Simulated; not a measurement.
# AlP2H (quintet): one geometry, many settings

Aim: run AlP2H (quintet) at one geometry under a spread of methods and options, and see what each costs and gives.

Computed with an electronic-structure code, Gaussian basis. Level: the settings change from run to run.

30 further runs of the same task are left out: 4 for a known fault of the program, 9 that didn't finish, 17 set aside as unsound or not needed.

## (1) The system

The geometry is a PBE0/def2-TZVP stationary point (not a proven minimum) of the parent state, kept for this charge and spin.

4 atoms, charge 0, spin multiplicity 5.

Atoms are counted from 1 here; the program's logs count them from 0.

Bond lengths: Al1–P2 2.381 Å, P2–P3 2.081 Å, P2–H4 1.418 Å. Angles: Al1–P2–P3 143.2°, Al1–P2–H4 108.7°, P3–P2–H4 108.1°.

## (2) CCSD on ROHF/6-31G*

in.yaml reads:

```yaml
crystal:
  periodic: [false, false, false]
  atoms:
    - {symbol: Al, position_ang: [0.000000, -0.262630, 2.268004]}
    - {symbol: P, position_ang: [0.000000, 0.435657, -0.007922]}
    - {symbol: P, position_ang: [0.000000, -0.267170, -1.966206]}
    - {symbol: H, position_ang: [0.000000, 1.852797, -0.047687]}
basis:
  gaussian: {orbitals: "6-31G*", fitting: {mean_field: def2-universal-jkfit}}
magnetization: {spin_polarized: false, initial_magnetization: 4}
correlation: {method: ccsd, electrons: valence}
output: {forces: true}
```

Launch:

```bash
dft run in.yaml --threads 1 --pin off --events-out ev --progress --plain --max-ram 2393MiB
```

The program printed (excerpt; [...] marks lines left out):

```text
Functional definition: HF
  name "HF"
  cite "Fock, Z. Phys. 61, 126 (1930) doi:10.1007/BF01340294"
  parent pbe
[...]
402 factors; integrals over basis functions are off by at most 8.1e-2 eV
[...]
mean field -25138.49850928 eV, -923.8227807298 hartree, gradient 2.2e-6 eV, S^2 6.000000; 13 other end points of the search recorded, 0 dependent functions left out
[...]
determinant -25138.49850928 eV, -923.8227807298 hartree, with singles and doubles -25145.23834851 eV, -924.0704652530 hartree
determinant -25137.74413466 eV, -923.7950579738 hartree, with singles and doubles -25144.31404946 eV, -924.0364978896 hartree
determinant -25137.40511728 eV, -923.7825993149 hartree, with singles and doubles -25144.30264218 eV, -924.0360786795 hartree
determinant -25136.71578973 eV, -923.7572669945 hartree, with singles and doubles -25143.58546928 eV, -924.0097230616 hartree
determinant -25135.71479943 eV, -923.7204812795 hartree, with singles and doubles -25142.95937987 eV, -923.9867147004 hartree
15 core orbitals not correlated: weight in the atoms' cores, before any rotation towards them, 1.000 or more for the frozen orbitals, at most 0.000 for the correlated occupied ones
reference -25138.49850928 eV, -923.8227807298 hartree; 9, 5 occupied and 35, 39 virtual orbitals, 402 factors
second order -5.55617136 eV of doubles, -0.12571743 eV of singles
cycle   1  -6.74053143 eV  change   -6.9e-4 eV  update   3.3e-3
[...]
cycle  13  -6.74343975 eV  change    6.6e-7 eV  update   3.2e-7
[...]
Total energy: -25145.24194903 eV, -924.0705975696 hartree
Atom 0 at     0.000000    -0.262630     2.268004 Å, force    -0.000000     0.216285    -1.516869 eV/Å
Atom 1 at     0.000000     0.435657    -0.007922 Å, force    -0.000000     0.233856     2.368367 eV/Å
Atom 2 at     0.000000    -0.267170    -1.966206 Å, force     0.000000    -0.384524    -0.658193 eV/Å
Atom 3 at     0.000000     1.852797    -0.047687 Å, force     0.000000    -0.065616    -0.193305 eV/Å
Dipole moment:    -0.000000     0.066039     0.257479 e Å
```

Wall time 15 s (1 thread of Arm Neoverse V2, shared host).

From the report: correlation -6.7434 eV; T1 0.048; largest double amplitude 0.04.

## (3) MP2 on ROHF/6-31G*

Edit in.yaml of step 2 so:

```diff
@@ -8,5 +8,5 @@
 basis:
-  gaussian: {orbitals: "6-31G*", fitting: {mean_field: def2-universal-jkfit}}
+  gaussian: {orbitals: "6-31G*"}
 magnetization: {spin_polarized: false, initial_magnetization: 4}
-correlation: {method: ccsd, electrons: valence}
-output: {forces: true}
+correlation: {method: mp2, electrons: valence}
+scf: {lower_state_search: full}
```

The command is unchanged.

The program printed (excerpt; [...] marks lines left out):

```text
Functional definition: HF
  name "HF"
  cite "Fock, Z. Phys. 61, 126 (1930) doi:10.1007/BF01340294"
  parent pbe
[...]
529 factors; integrals over basis functions are off by at most 9.7e-4 eV
[...]
mean field -25138.49973478 eV, -923.8228257660 hartree, gradient 1.1e-6 eV, S^2 6.000000; 17 other end points of the search recorded, 0 dependent functions left out
[...]
15 core orbitals not correlated: weight in the atoms' cores, before any rotation towards them, 1.000 or more for the frozen orbitals, at most 0.000 for the correlated occupied ones
reference -25138.49973478 eV, -923.8228257660 hartree; 9, 5 occupied and 35, 39 virtual orbitals, 529 factors
second order -5.55715871 eV of doubles, -0.12570480 eV of singles
Total energy: -25144.18259829 eV, -924.0316671481 hartree
```

Run time: 6 s. Hardware: 1 thread of Arm Neoverse V2, shared host.

## (4) HF/6-31G

Edit in.yaml of step 3 so:

```diff
@@ -8,5 +8,5 @@
 basis:
-  gaussian: {orbitals: "6-31G*"}
-magnetization: {spin_polarized: false, initial_magnetization: 4}
-correlation: {method: mp2, electrons: valence}
-scf: {lower_state_search: full}
+  gaussian: {orbitals: 6-31G}
+magnetization: {spin_polarized: true, initial_magnetization: 4}
+hamiltonian: {xc: hf}
+output: {forces: true, orbitals: {seedname: orbitals}}
```

The command is unchanged.

The program printed (excerpt; [...] marks lines left out):

```text
Functional definition: HF
  name "HF"
  cite "Fock, Z. Phys. 61, 126 (1930) doi:10.1007/BF01340294"
  parent pbe
[...]
450 factors; integrals over basis functions are off by at most 2.5e-4 eV
[...]
mean field -25136.98310067 eV, -923.7670904906 hartree, gradient 1.9e-5 eV, S^2 6.043170; 3 other end points of the search recorded, 0 dependent functions left out
[...]
reference -25136.98310067 eV, -923.7670904906 hartree; 24, 20 occupied and 17, 21 virtual orbitals, 450 factors
Total energy: -25136.98310067 eV, -923.7670904906 hartree
Atom 0 at     0.000000    -0.262630     2.268004 Å, force    -0.000000     0.088971    -1.204392 eV/Å
Atom 1 at     0.000000     0.435657    -0.007922 Å, force     0.000000     1.098701     3.922025 eV/Å
Atom 2 at     0.000000    -0.267170    -1.966206 Å, force     0.000000    -1.117064    -2.548666 eV/Å
Atom 3 at     0.000000     1.852797    -0.047687 Å, force    -0.000000    -0.070609    -0.168967 eV/Å
Dipole moment:     0.000000    -0.007154     0.473064 e Å
```

Wall time 1.1 s (1 thread of Arm Neoverse V2, shared host).

From the report: ⟨S²⟩ of the determinant 6.043 (pure quintet: 6.00).

## (5) BCCD on ROHF/cc-pVDZ

Edit in.yaml of step 4 so:

```diff
@@ -8,5 +8,4 @@
 basis:
-  gaussian: {orbitals: 6-31G}
-magnetization: {spin_polarized: true, initial_magnetization: 4}
-hamiltonian: {xc: hf}
-output: {forces: true, orbitals: {seedname: orbitals}}
+  gaussian: {orbitals: cc-pVDZ}
+magnetization: {spin_polarized: false, initial_magnetization: 4}
+correlation: {method: bccd, electrons: outside_noble_gas}
```

Launched as before.

The program printed (excerpt; [...] marks lines left out):

```text
Functional definition: HF
  name "HF"
  cite "Fock, Z. Phys. 61, 126 (1930) doi:10.1007/BF01340294"
  parent pbe
[...]
611 factors; integrals over basis functions are off by at most 1.2e-3 eV
[...]
mean field -25139.93448857 eV, -923.8755519953 hartree, gradient 2.1e-6 eV, S^2 6.000000; 13 other end points of the search recorded, 0 dependent functions left out
[...]
determinant -25139.93448857 eV, -923.8755519953 hartree, with singles and doubles -25147.36877464 eV, -924.1487569694 hartree
determinant -25139.16153467 eV, -923.8471464636 hartree, with singles and doubles -25146.43937667 eV, -924.1146022237 hartree
determinant -25138.84986213 eV, -923.8356927089 hartree, with singles and doubles -25146.40584233 eV, -924.1133698594 hartree
determinant -25138.16285744 eV, -923.8104457520 hartree, with singles and doubles -25145.70749536 eV, -924.0877060819 hartree
determinant -25137.16207170 eV, -923.7736675544 hartree, with singles and doubles -25145.03773980 eV, -924.0630930190 hartree
15 core orbitals not correlated: weight in the atoms' cores, before any rotation towards them, 1.000 or more for the frozen orbitals, at most 0.000 for the correlated occupied ones
reference -25139.93448857 eV, -923.8755519953 hartree; 9, 5 occupied and 35, 39 virtual orbitals, 611 factors
second order -6.23009289 eV of doubles, -0.13164473 eV of singles
cycle   1  -7.42434158 eV  change    9.9e-3 eV  update   2.3e-2
[...]
cycle  12  -7.42273608 eV  change    4.6e-6 eV  update   1.3e-5
Total energy: -25147.35722465 eV, -924.1483325149 hartree
```

Run time: 17 s. Hardware: 1 thread of Arm Neoverse V2, shared host.

From the report: correlation -7.4227 eV; largest double amplitude 0.05.

## (6) CISD/cc-pVDZ

Edit in.yaml of step 5 so:

```diff
@@ -8,4 +8,6 @@
 basis:
-  gaussian: {orbitals: cc-pVDZ}
+  gaussian: {orbitals: cc-pVDZ, point_charges: [{charge: 0.50, position_ang: [3.144, -0.664, -0.934]}]}
 magnetization: {spin_polarized: false, initial_magnetization: 4}
-correlation: {method: bccd, electrons: outside_noble_gas}
+correlation: {active_space: {ras: {orbitals: [5, 4, 35], electrons: 14, max_holes: 2, max_particles: 2}, fixed_orbitals: true}}
+accuracy: high
+output: {forces: true}
```

Same command.

The program printed (excerpt; [...] marks lines left out):

```text
Functional definition: HF
  name "HF"
  cite "Fock, Z. Phys. 61, 126 (1930) doi:10.1007/BF01340294"
  parent pbe
[...]
1259 factors; integrals over basis functions are off by at most 3.5e-9 eV
[...]
mean field -25140.14883288 eV, -923.8834290035 hartree, gradient 4.0e-8 eV, S^2 6.000000; 6 other end points of the search recorded, 0 dependent functions left out
reference -25140.14883288 eV, -923.8834290035 hartree; 24, 20 occupied and 35, 39 virtual orbitals, 1259 factors
state -25146.75412493 eV, -924.1261690092 hartree
[...]
Total energy: -25146.75412493 eV, -924.1261690092 hartree
Atom 0 at     0.000000    -0.262630     2.268004 Å, force    -0.044653     0.129702    -1.208716 eV/Å
Atom 1 at     0.000000     0.435657    -0.007922 Å, force     0.176636     0.433523     2.363209 eV/Å
Atom 2 at     0.000000    -0.267170    -1.966206 Å, force     0.042833    -0.518594    -0.958115 eV/Å
Atom 3 at     0.000000     1.852797    -0.047687 Å, force    -0.017621    -0.092013    -0.183901 eV/Å
Dipole moment:    -0.196689     0.075617     0.539056 e Å
```

Wall time 56 s (1 thread of Arm Neoverse V2, shared host); peak memory 0.3 GiB.

From the report: 818,766 determinants.

## (7) All runs side by side

Where basis and cores are those of an earlier UCCSDT(Q)/cc-pVDZ run (-25147.7884 eV), and the state is the same kind, the miss against it is given.

```tsv
level	correlated	functions	energy (eV)	from UCCSDT(Q) (meV)	time
CCSD on ROHF/6-31G*	valence	59	-25145.2419		15 s
MP2 on ROHF/6-31G*	valence	59	-25144.1826		6 s
HF/6-31G		41	-25136.9831		1.1 s
BCCD on ROHF/cc-pVDZ	outside noble gas	59	-25147.3572	431.2	17 s
CISD/cc-pVDZ (beside a point charge)	valence	59	-25146.7541		56 s
```

## (8) Summary of results

```
quantity                                       value
    runs                                           5
quickest                             HF/6-31G, 1.1 s
 slowest  CISD/cc-pVDZ (beside a point charge), 56 s
```

What this shows: Total energies in different bases, with other cores or another treatment of relativity can't be set against each other. 
